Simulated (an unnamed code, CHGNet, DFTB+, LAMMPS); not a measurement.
# Diamond-structure Si: properties by level of theory

Reference values: lattice constant a 5.421 Å (measured, static lattice: zero-point anharmonic expansion removed; as tabulated in Mejia-Rodriguez and Trickey (2018), arXiv:1807.09216); zone-centre TO phonon frequency 525 cm⁻¹ (measured, low temperature, zero-point motion not removed; as tabulated in Tanner et al. (2021), arXiv:2110.11888); elastic constant C11 168 GPa (measured, low temperature, zero-point motion not removed; as tabulated in Tanner et al. (2021), arXiv:2110.11888); elastic constant C44 80.2 GPa (measured, low temperature, zero-point motion not removed; as tabulated in Tanner et al. (2021), arXiv:2110.11888).

```
level (code)                                  lattice constant a (Å)  zone-centre TO phonon frequency (cm⁻¹)  elastic constant C11 (GPa)  elastic constant C44 (GPa)
--------------------------------------------  ----------------------  --------------------------------------  --------------------------  --------------------------
spline MEAM Si_1.meam.spline (LAMMPS)                          5.431                                     499                         144                        65.1
DFTB cp2k-nonscc (DFTB+)                                       5.412                                     578                         197                        89.3
CHGNet 0.3.0                                                   5.461                                     439                         118                        41.7
SNAP Si_Zuo_JPCA2020.quadratic.snap (LAMMPS)                   5.464                                     505                         155                        69.2
r²SCAN0 (unnamed code)                                               5.426                                     537                         178                        85.8
r²SCANh (unnamed code)                                               5.437                                     526                         172                        83.2
```

Differences from the reference values (errors of the level alone only where the reference is corrected to a static lattice):

```json
[
 {"level": "spline MEAM Si_1.meam.spline", "lattice constant a (%)": "+0.18", "zone-centre TO phonon frequency (%)": "-5.0", "elastic constant C11 (%)": "-14.3", "elastic constant C44 (%)": "-18.8"},
 {"level": "DFTB cp2k-nonscc", "lattice constant a (%)": "-0.17", "zone-centre TO phonon frequency (%)": "+10.1", "elastic constant C11 (%)": "+17.3", "elastic constant C44 (%)": "+11.3"},
 {"level": "CHGNet 0.3.0", "lattice constant a (%)": "+0.74", "zone-centre TO phonon frequency (%)": "-16.4", "elastic constant C11 (%)": "-30", "elastic constant C44 (%)": "-48"},
 {"level": "SNAP Si_Zuo_JPCA2020.quadratic.snap", "lattice constant a (%)": "+0.79", "zone-centre TO phonon frequency (%)": "-3.8", "elastic constant C11 (%)": "-7.7", "elastic constant C44 (%)": "-13.7"},
 {"level": "r²SCAN0", "lattice constant a (%)": "+0.09", "zone-centre TO phonon frequency (%)": "+2.3", "elastic constant C11 (%)": "+6.0", "elastic constant C44 (%)": "+7.0"},
 {"level": "r²SCANh", "lattice constant a (%)": "+0.30", "zone-centre TO phonon frequency (%)": "+0.2", "elastic constant C11 (%)": "+2.4", "elastic constant C44 (%)": "+3.7"}
]
```

Nearest: lattice constant a, r²SCAN0 or DFTB cp2k-nonscc or spline MEAM Si_1.meam.spline; zone-centre TO phonon frequency, not ranked (one source); elastic constant C11, not ranked (one source); elastic constant C44, not ranked (one source).

Empirical potentials (spline MEAM Si_1.meam.spline) are fitted to chosen data: where that held the value shown, agreement is built in, and what lay outside the fit can be far off. Machine-learned potentials (CHGNet 0.3.0, SNAP Si_Zuo_JPCA2020.quadratic.snap) are trained on DFT data: a solid inside that data is no test of them.

Caveats: this tight-binding set is not self-consistent in the charges (DFTB cp2k-nonscc). The unnamed code's density-functional and Hartree–Fock values are scalar-relativistic unless marked +SOC, with PAW data made under PBE.

Differences are worked out from the printed values.

The unnamed code is a program for electronic structure.
